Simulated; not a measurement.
# SiNHO (triplet): PBE, r2SCAN, PBE0, B3LYP, CAM-B3LYP over vertical spin and charge gaps and displaced geometries, cc-pVDZ

Aim: run SiNHO (triplet) with these functionals over vertical spin and charge gaps and displaced geometries, and hold them against the top wave-function level at the same points.

Program: an electronic-structure code, Gaussian basis. Level of theory: cc-pVDZ, all electrons in the functionals. These are calculated values, not measurements.

Plan: PBE, r2SCAN, PBE0, B3LYP, CAM-B3LYP, at charge 0, triplet; charge 0, singlet; charge 0, quintet; charge 1, doublet; charge 1, quartet; displaced geometry v1; displaced geometry v2 (not every functional at every point).

31 further runs of the same task are left out: 4 for a known fault of the program, 8 that didn't finish, 19 set aside as unsound or not needed. Runs told in other sessions of the task aren't counted.

### 1 The system

The geometry is a PBE0/def2-TZVP stationary point (not a proven minimum).

4 atoms, charge 0, spin multiplicity 3.

Atoms are counted from 1 here; the program's logs count them from 0.

Bond lengths: O1–N2 1.191 Å, N2–Si3 1.782 Å, Si3–H4 1.519 Å. Angles: O1–N2–Si3 136.4°, N2–Si3–H4 90.8°.

No dispersion term is added. B3LYP takes the VWN-RPA correlation.

The geometry shown and the zero of energy belong to the point charge 0, triplet. The yardstick, RCCSDT(Q), and other wave-function levels (R restricted, U unrestricted, valence and pair active spaces) come from earlier runs.

### 2 PBE, charge 0, triplet

The input, in.yaml:

```yaml
crystal:
  periodic: [false, false, false]
  atoms:
    - {symbol: O, position_ang: [0.000000, -0.144299, 1.624079]}
    - {symbol: N, position_ang: [0.000000, 0.380867, 0.555568]}
    - {symbol: Si, position_ang: [0.000000, -0.153981, -1.144069]}
    - {symbol: H, position_ang: [0.000000, 1.288393, -1.621334]}
basis:
  gaussian: {orbitals: cc-pVDZ}
magnetization: {spin_polarized: true, initial_magnetization: 2}
hamiltonian: {xc: {name: PBE}}
output: {orbitals: {seedname: orbitals}}
```

Run with:

```sh
> dft run in.yaml --threads 1 --pin off --events-out ev --progress --plain --max-ram 2393MiB
```

The log of the run, cut to the lines that bear on the results:

```text
Functional definition: PBE
  name "PBE"
  cite "Perdew, Burke & Ernzerhof, Phys. Rev. Lett. 77, 3865 (1996) doi:10.1103/PhysRevLett.77.3865"
  parent pbe
[...]
629 factors; their error is unknown
[...]
mean field -11419.97480781 eV, -419.6763334502 hartree, gradient 1.0e-5 eV, S^2 2.003060; 7 other end points of the search recorded, 0 dependent functions left out
reference -11419.97483299 eV, -419.6763343753 hartree; 16, 14 occupied and 35, 37 virtual orbitals, 629 factors
Total energy: -11419.97483299 eV, -419.6763343753 hartree
```

Wall time 3.4 s (1 thread of Arm Neoverse V2, shared host).

From the report: ⟨S²⟩ of the determinant 2.003 (pure triplet: 2.00).

### 3 PBE, charge 0, singlet

in.yaml: that of step 2 with these lines changed.

```diff
@@ -9,3 +9,3 @@
   gaussian: {orbitals: cc-pVDZ}
-magnetization: {spin_polarized: true, initial_magnetization: 2}
+magnetization: {spin_polarized: true, initial_magnetization: 0}
 hamiltonian: {xc: {name: PBE}}
```

The command is unchanged.

The log of the run, cut to the lines that bear on the results:

```text
Functional definition: PBE
  name "PBE"
  cite "Perdew, Burke & Ernzerhof, Phys. Rev. Lett. 77, 3865 (1996) doi:10.1103/PhysRevLett.77.3865"
  parent pbe
[...]
629 factors; their error is unknown
[...]
mean field -11420.17215622 eV, -419.6835858704 hartree, gradient 1.6e-5 eV, S^2 0.440611; 11 other end points of the search recorded, 0 dependent functions left out
reference -11420.17218083 eV, -419.6835867746 hartree; 15, 15 occupied and 36, 36 virtual orbitals, 629 factors
Total energy: -11420.17218083 eV, -419.6835867746 hartree
```

Run time: 6 s. Hardware: 1 thread of Arm Neoverse V2, shared host.

From the report: ⟨S²⟩ of the determinant 0.441 (pure singlet: 0.00).

From charge 0, triplet: -19.0 kJ/mol.

### 4 PBE, charge 0, quintet

in.yaml: that of step 3 with these lines changed.

```diff
@@ -9,3 +9,3 @@
   gaussian: {orbitals: cc-pVDZ}
-magnetization: {spin_polarized: true, initial_magnetization: 0}
+magnetization: {spin_polarized: true, initial_magnetization: 4}
 hamiltonian: {xc: {name: PBE}}
```

The command is unchanged.

The log of the run, cut to the lines that bear on the results:

```text
Functional definition: PBE
  name "PBE"
  cite "Perdew, Burke & Ernzerhof, Phys. Rev. Lett. 77, 3865 (1996) doi:10.1103/PhysRevLett.77.3865"
  parent pbe
[...]
629 factors; their error is unknown
[...]
mean field -11416.94545748 eV, -419.5650068786 hartree, gradient 6.4e-6 eV, S^2 6.004334; 0 other end points of the search recorded, 0 dependent functions left out
reference -11416.94548358 eV, -419.5650078380 hartree; 17, 13 occupied and 34, 38 virtual orbitals, 629 factors
Total energy: -11416.94548358 eV, -419.5650078380 hartree
```

Wall time 1.2 s (1 thread of Arm Neoverse V2, shared host).

From the report: ⟨S²⟩ of the determinant 6.004 (pure quintet: 6.00).

From charge 0, triplet: +292.3 kJ/mol.

### 5 PBE, charge 1, doublet

in.yaml: that of step 4 with these lines changed.

```diff
@@ -9,3 +9,4 @@
   gaussian: {orbitals: cc-pVDZ}
-magnetization: {spin_polarized: true, initial_magnetization: 4}
+total_charge: 1
+magnetization: {spin_polarized: true, initial_magnetization: 1}
 hamiltonian: {xc: {name: PBE}}
```

Launched as before.

The log of the run, cut to the lines that bear on the results:

```text
Functional definition: PBE
  name "PBE"
  cite "Perdew, Burke & Ernzerhof, Phys. Rev. Lett. 77, 3865 (1996) doi:10.1103/PhysRevLett.77.3865"
  parent pbe
[...]
629 factors; their error is unknown
[...]
mean field -11411.70883448 eV, -419.3725645330 hartree, gradient 3.7e-5 eV, S^2 0.768530; 8 other end points of the search recorded, 0 dependent functions left out
reference -11411.70885954 eV, -419.3725654539 hartree; 15, 14 occupied and 36, 37 virtual orbitals, 629 factors
Total energy: -11411.70885954 eV, -419.3725654539 hartree
```

Wall time 6.5 s (1 thread of Arm Neoverse V2, shared host).

From the report: ⟨S²⟩ of the determinant 0.769 (pure doublet: 0.75).

From charge 0, triplet: +797.5 kJ/mol.

### 6 PBE, charge 1, quartet

in.yaml: that of step 5 with these lines changed.

```diff
@@ -10,3 +10,3 @@
 total_charge: 1
-magnetization: {spin_polarized: true, initial_magnetization: 1}
+magnetization: {spin_polarized: true, initial_magnetization: 3}
 hamiltonian: {xc: {name: PBE}}
```

Launched as before.

The log of the run, cut to the lines that bear on the results:

```text
Functional definition: PBE
  name "PBE"
  cite "Perdew, Burke & Ernzerhof, Phys. Rev. Lett. 77, 3865 (1996) doi:10.1103/PhysRevLett.77.3865"
  parent pbe
[...]
629 factors; their error is unknown
[...]
mean field -11410.34036991 eV, -419.3222743878 hartree, gradient 1.4e-5 eV, S^2 3.755126; 0 other end points of the search recorded, 0 dependent functions left out
reference -11410.34039622 eV, -419.3222753548 hartree; 16, 13 occupied and 35, 38 virtual orbitals, 629 factors
Total energy: -11410.34039622 eV, -419.3222753548 hartree
```

Wall time 1.1 s (1 thread of Arm Neoverse V2, shared host).

From the report: ⟨S²⟩ of the determinant 3.755 (pure quartet: 3.75).

From charge 0, triplet: +929.6 kJ/mol.

### 7 PBE, displaced geometry v1

The input, in.yaml:

```yaml
crystal:
  periodic: [false, false, false]
  atoms:
    - {symbol: O, position_ang: [-0.021251, -0.160652, 1.652682]}
    - {symbol: N, position_ang: [-0.022084, 0.348371, 0.573018]}
    - {symbol: Si, position_ang: [0.025880, -0.127167, -1.169232]}
    - {symbol: H, position_ang: [-0.076897, 1.252393, -1.616695]}
basis:
  gaussian: {orbitals: cc-pVDZ}
magnetization: {spin_polarized: true, initial_magnetization: 2}
hamiltonian: {xc: {name: PBE}}
output: {orbitals: {seedname: orbitals}}
```

The command is unchanged.

The log of the run, cut to the lines that bear on the results:

```text
Functional definition: PBE
  name "PBE"
  cite "Perdew, Burke & Ernzerhof, Phys. Rev. Lett. 77, 3865 (1996) doi:10.1103/PhysRevLett.77.3865"
  parent pbe
[...]
629 factors; their error is unknown
[...]
mean field -11419.92699003 eV, -419.6745761792 hartree, gradient 4.1e-5 eV, S^2 2.003191; 4 other end points of the search recorded, 0 dependent functions left out
reference -11419.92701542 eV, -419.6745771122 hartree; 16, 14 occupied and 35, 37 virtual orbitals, 629 factors
Total energy: -11419.92701542 eV, -419.6745771122 hartree
```

It took 1.8 s on 1 thread of Arm Neoverse V2, shared host.

From the report: ⟨S²⟩ of the determinant 2.003 (pure triplet: 2.00).

From charge 0, triplet: +4.6 kJ/mol.

### 8 PBE, displaced geometry v2

The input, in.yaml:

```yaml
crystal:
  periodic: [false, false, false]
  atoms:
    - {symbol: O, position_ang: [0.081103, -0.133501, 1.619340]}
    - {symbol: N, position_ang: [-0.083771, 0.400038, 0.562423]}
    - {symbol: Si, position_ang: [-0.007150, -0.167233, -1.145394]}
    - {symbol: H, position_ang: [0.075958, 1.219871, -1.604445]}
basis:
  gaussian: {orbitals: cc-pVDZ}
magnetization: {spin_polarized: true, initial_magnetization: 2}
hamiltonian: {xc: {name: PBE}}
output: {orbitals: {seedname: orbitals}}
```

Same command.

The log of the run, cut to the lines that bear on the results:

```text
Functional definition: PBE
  name "PBE"
  cite "Perdew, Burke & Ernzerhof, Phys. Rev. Lett. 77, 3865 (1996) doi:10.1103/PhysRevLett.77.3865"
  parent pbe
[...]
629 factors; their error is unknown
[...]
mean field -11419.92082632 eV, -419.6743496669 hartree, gradient 3.3e-5 eV, S^2 2.003916; 4 other end points of the search recorded, 0 dependent functions left out
reference -11419.92085160 eV, -419.6743505959 hartree; 16, 14 occupied and 35, 37 virtual orbitals, 629 factors
Total energy: -11419.92085160 eV, -419.6743505959 hartree
```

It took 1.8 s on 1 thread of Arm Neoverse V2, shared host.

From the report: ⟨S²⟩ of the determinant 2.004 (pure triplet: 2.00).

From charge 0, triplet: +5.2 kJ/mol.

### 9 r2SCAN, charge 0, triplet

The input, in.yaml:

```yaml
crystal:
  periodic: [false, false, false]
  atoms:
    - {symbol: O, position_ang: [0.000000, -0.144299, 1.624079]}
    - {symbol: N, position_ang: [0.000000, 0.380867, 0.555568]}
    - {symbol: Si, position_ang: [0.000000, -0.153981, -1.144069]}
    - {symbol: H, position_ang: [0.000000, 1.288393, -1.621334]}
basis:
  gaussian: {orbitals: cc-pVDZ}
magnetization: {spin_polarized: true, initial_magnetization: 2}
hamiltonian: {xc: {name: r2SCAN}}
output: {forces: true}
```

Launched as before.

The log of the run:

```text
Functional definition: r2SCAN
  name "r2SCAN"
  cite "Furness, Kaplan, Ning, Perdew & Sun, J. Phys. Chem. Lett. 11, 8208 (2020) doi:10.1021/acs.jpclett.0c02405"
  cite "Furness, Kaplan, Ning, Perdew & Sun, J. Phys. Chem. Lett. 11, 9248 (2020) doi:10.1021/acs.jpclett.0c03077"
  parent r2scan
  parameter k0 = 0.174
  parameter k1 = 0.065
  parameter a1 = 4.9479
  exchange = r2scan_x(k0 = k0, k1 = k1, a1 = a1)
  correlation = r2scan_c
629 factors; their error is unknown
mean field evaluation 1: about -11422.3993 eV, gradient 2.3e1 eV
mean field evaluation 2: about -11403.2601 eV, gradient 5.9e1 eV
mean field evaluation 4: about -11424.5912 eV, gradient 1.2e1 eV
mean field evaluation 8: about -11425.0766 eV, gradient 5.7e-2 eV
mean field evaluation 16: about -11425.0521 eV, gradient 3.7e-5 eV
mean field -11425.05209515 eV, -419.8629203185 hartree, gradient 3.7e-5 eV, S^2 2.007827; 1 other end points of the search recorded, 0 dependent functions left out
the calculation of the forces begins
reference -11425.05210287 eV, -419.8629206019 hartree; 16, 14 occupied and 35, 37 virtual orbitals, 629 factors
Total energy: -11425.05210287 eV, -419.8629206019 hartree
Atom 0 at     0.000000    -0.144299     1.624079 Å, force     0.000000    -0.418716     0.853651 eV/Å
Atom 1 at     0.000000     0.380867     0.555568 Å, force    -0.000000     0.641189    -0.095976 eV/Å
Atom 2 at     0.000000    -0.153981    -1.144069 Å, force    -0.000000    -0.426579    -0.671968 eV/Å
Atom 3 at     0.000000     1.288393    -1.621334 Å, force     0.000000     0.204106    -0.085707 eV/Å
Dipole moment:     0.000000     0.028492    -0.159010 e Å
```

Wall time 3.5 s (1 thread of Arm Neoverse V2, shared host).

From the report: ⟨S²⟩ of the determinant 2.008 (pure triplet: 2.00).

### 10 r2SCAN, charge 0, singlet

in.yaml: that of step 9 with these lines changed.

```diff
@@ -9,3 +9,3 @@
   gaussian: {orbitals: cc-pVDZ}
-magnetization: {spin_polarized: true, initial_magnetization: 2}
+magnetization: {spin_polarized: true, initial_magnetization: 0}
 hamiltonian: {xc: {name: r2SCAN}}
```

Launched as before.

The log of the run, cut to the lines that bear on the results:

```text
Functional definition: r2SCAN
  name "r2SCAN"
  cite "Furness, Kaplan, Ning, Perdew & Sun, J. Phys. Chem. Lett. 11, 8208 (2020) doi:10.1021/acs.jpclett.0c02405"
  cite "Furness, Kaplan, Ning, Perdew & Sun, J. Phys. Chem. Lett. 11, 9248 (2020) doi:10.1021/acs.jpclett.0c03077"
  parent r2scan
[...]
629 factors; their error is unknown
[...]
Total energy: -11425.09673937 eV, -419.8645609633 hartree
Atom 0 at     0.000000    -0.144299     1.624079 Å, force    -0.000000     0.663894     0.660207 eV/Å
Atom 1 at     0.000000     0.380867     0.555568 Å, force     0.000001    -1.512457    -0.745041 eV/Å
Atom 2 at     0.000000    -0.153981    -1.144069 Å, force     0.000000     0.788130     0.341093 eV/Å
Atom 3 at     0.000000     1.288393    -1.621334 Å, force    -0.000000     0.060433    -0.256259 eV/Å
Dipole moment:    -0.000000    -0.016201    -0.206847 e Å
```

Wall time 18 s (1 thread of Arm Neoverse V2, shared host).

From the report: ⟨S²⟩ of the determinant 0.664 (pure singlet: 0.00). The determinant of r2SCAN (⟨S²⟩ 0.66) is far from a pure spin state, so its energy mixes those of several spin states; that is harmless only where they are near-degenerate.

From charge 0, triplet: -4.3 kJ/mol.

### 11 r2SCAN, charge 0, quintet

in.yaml: that of step 10 with these lines changed.

```diff
@@ -9,4 +9,3 @@
   gaussian: {orbitals: cc-pVDZ}
-magnetization: {spin_polarized: true, initial_magnetization: 0}
+magnetization: {spin_polarized: true, initial_magnetization: 4}
 hamiltonian: {xc: {name: r2SCAN}}
-output: {forces: true}
```

Same command.

The log of the run, cut to the lines that bear on the results:

```text
Functional definition: r2SCAN
  name "r2SCAN"
  cite "Furness, Kaplan, Ning, Perdew & Sun, J. Phys. Chem. Lett. 11, 8208 (2020) doi:10.1021/acs.jpclett.0c02405"
  cite "Furness, Kaplan, Ning, Perdew & Sun, J. Phys. Chem. Lett. 11, 9248 (2020) doi:10.1021/acs.jpclett.0c03077"
  parent r2scan
[...]
629 factors; their error is unknown
[...]
mean field -11422.34298872 eV, -419.7633624931 hartree, gradient 4.1e-5 eV, S^2 6.010669; 0 other end points of the search recorded, 0 dependent functions left out
reference -11422.34299713 eV, -419.7633628023 hartree; 17, 13 occupied and 34, 38 virtual orbitals, 629 factors
Total energy: -11422.34299713 eV, -419.7633628023 hartree
```

Wall time 3.2 s (1 thread of Arm Neoverse V2, shared host).

From the report: ⟨S²⟩ of the determinant 6.011 (pure quintet: 6.00).

From charge 0, triplet: +261.4 kJ/mol.

### 12 r2SCAN, charge 1, doublet

in.yaml: that of step 11 with these lines changed.

```diff
@@ -9,3 +9,5 @@
   gaussian: {orbitals: cc-pVDZ}
-magnetization: {spin_polarized: true, initial_magnetization: 4}
+total_charge: 1
+magnetization: {spin_polarized: true, initial_magnetization: 1}
 hamiltonian: {xc: {name: r2SCAN}}
+output: {forces: true}
```

Launched as before.

The log of the run:

```text
Functional definition: r2SCAN
  name "r2SCAN"
  cite "Furness, Kaplan, Ning, Perdew & Sun, J. Phys. Chem. Lett. 11, 8208 (2020) doi:10.1021/acs.jpclett.0c02405"
  cite "Furness, Kaplan, Ning, Perdew & Sun, J. Phys. Chem. Lett. 11, 9248 (2020) doi:10.1021/acs.jpclett.0c03077"
  parent r2scan
  parameter k0 = 0.174
  parameter k1 = 0.065
  parameter a1 = 4.9479
  exchange = r2scan_x(k0 = k0, k1 = k1, a1 = a1)
  correlation = r2scan_c
629 factors; their error is unknown
mean field evaluation 1: about -11387.7571 eV, gradient 6.5e1 eV
mean field evaluation 2: about -11011.2577 eV, gradient 2.0e2 eV
mean field evaluation 4: about -11404.2162 eV, gradient 5.6e1 eV
mean field evaluation 8: about -11416.5310 eV, gradient 3.4e-1 eV
mean field evaluation 16: about -11416.5206 eV, gradient 4.7e-3 eV
mean field evaluation 32: about -11415.3750 eV, gradient 8.2e-2 eV
mean field -11416.52061049 eV, -419.5493940398 hartree, gradient 1.5e-5 eV, S^2 0.874950; 6 other end points of the search recorded, 0 dependent functions left out
the calculation of the forces begins
reference -11416.52061833 eV, -419.5493943282 hartree; 15, 14 occupied and 36, 37 virtual orbitals, 629 factors
Total energy: -11416.52061833 eV, -419.5493943282 hartree
Atom 0 at     0.000000    -0.144299     1.624079 Å, force     0.000000     2.233595    -1.894574 eV/Å
Atom 1 at     0.000000     0.380867     0.555568 Å, force    -0.000000    -3.147514     2.678380 eV/Å
Atom 2 at     0.000000    -0.153981    -1.144069 Å, force     0.000000     1.000530    -0.409732 eV/Å
Atom 3 at     0.000000     1.288393    -1.621334 Å, force    -0.000000    -0.086612    -0.374074 eV/Å
Dipole moment:     0.000000    -0.069004    -0.646885 e Å
```

It took 9.5 s on 1 thread of Arm Neoverse V2, shared host.

From the report: ⟨S²⟩ of the determinant 0.875 (pure doublet: 0.75).

From charge 0, triplet: +823.2 kJ/mol.

### 13 r2SCAN, charge 1, quartet

in.yaml: that of step 12 with these lines changed.

```diff
@@ -10,3 +10,3 @@
 total_charge: 1
-magnetization: {spin_polarized: true, initial_magnetization: 1}
+magnetization: {spin_polarized: true, initial_magnetization: 3}
 hamiltonian: {xc: {name: r2SCAN}}
```

Same command.

The log of the run:

```text
Functional definition: r2SCAN
  name "r2SCAN"
  cite "Furness, Kaplan, Ning, Perdew & Sun, J. Phys. Chem. Lett. 11, 8208 (2020) doi:10.1021/acs.jpclett.0c02405"
  cite "Furness, Kaplan, Ning, Perdew & Sun, J. Phys. Chem. Lett. 11, 9248 (2020) doi:10.1021/acs.jpclett.0c03077"
  parent r2scan
  parameter k0 = 0.174
  parameter k1 = 0.065
  parameter a1 = 4.9479
  exchange = r2scan_x(k0 = k0, k1 = k1, a1 = a1)
  correlation = r2scan_c
629 factors; their error is unknown
mean field evaluation 1: about -11404.1288 eV, gradient 4.5e1 eV
mean field evaluation 2: about -11260.8057 eV, gradient 1.4e2 eV
mean field evaluation 4: about -11409.7356 eV, gradient 3.9e1 eV
mean field evaluation 8: about -11415.4594 eV, gradient 1.9e-1 eV
mean field evaluation 16: about -11415.4359 eV, gradient 2.1e-4 eV
mean field -11415.43587425 eV, -419.5095307182 hartree, gradient 5.6e-5 eV, S^2 3.762310; 0 other end points of the search recorded, 0 dependent functions left out
the calculation of the forces begins
reference -11415.43588259 eV, -419.5095310248 hartree; 16, 13 occupied and 35, 38 virtual orbitals, 629 factors
Total energy: -11415.43588259 eV, -419.5095310248 hartree
Atom 0 at     0.000000    -0.144299     1.624079 Å, force     0.000000     0.135458    -0.595964 eV/Å
Atom 1 at     0.000000     0.380867     0.555568 Å, force    -0.000000    -0.510545     1.261402 eV/Å
Atom 2 at     0.000000    -0.153981    -1.144069 Å, force     0.000000     0.688107     0.036367 eV/Å
Atom 3 at     0.000000     1.288393    -1.621334 Å, force     0.000000    -0.313021    -0.701806 eV/Å
Dipole moment:     0.000000    -0.130696    -0.778501 e Å
```

Run time: 3.3 s. Hardware: 1 thread of Arm Neoverse V2, shared host.

From the report: ⟨S²⟩ of the determinant 3.762 (pure quartet: 3.75).

From charge 0, triplet: +927.8 kJ/mol.

### 14 r2SCAN, displaced geometry v1

The input, in.yaml:

```yaml
crystal:
  periodic: [false, false, false]
  atoms:
    - {symbol: O, position_ang: [-0.021251, -0.160652, 1.652682]}
    - {symbol: N, position_ang: [-0.022084, 0.348371, 0.573018]}
    - {symbol: Si, position_ang: [0.025880, -0.127167, -1.169232]}
    - {symbol: H, position_ang: [-0.076897, 1.252393, -1.616695]}
basis:
  gaussian: {orbitals: cc-pVDZ}
magnetization: {spin_polarized: true, initial_magnetization: 2}
hamiltonian: {xc: {name: r2SCAN}}
```

Same command.

The log of the run, cut to the lines that bear on the results:

```text
Functional definition: r2SCAN
  name "r2SCAN"
  cite "Furness, Kaplan, Ning, Perdew & Sun, J. Phys. Chem. Lett. 11, 8208 (2020) doi:10.1021/acs.jpclett.0c02405"
  cite "Furness, Kaplan, Ning, Perdew & Sun, J. Phys. Chem. Lett. 11, 9248 (2020) doi:10.1021/acs.jpclett.0c03077"
  parent r2scan
[...]
629 factors; their error is unknown
[...]
mean field -11425.00591985 eV, -419.8612234072 hartree, gradient 1.5e-5 eV, S^2 2.008140; 3 other end points of the search recorded, 0 dependent functions left out
reference -11425.00592757 eV, -419.8612236910 hartree; 16, 14 occupied and 35, 37 virtual orbitals, 629 factors
Total energy: -11425.00592757 eV, -419.8612236910 hartree
```

It took 4.7 s on 1 thread of Arm Neoverse V2, shared host.

From the report: ⟨S²⟩ of the determinant 2.008 (pure triplet: 2.00).

From charge 0, triplet: +4.5 kJ/mol.

[end of part 1 of 3]
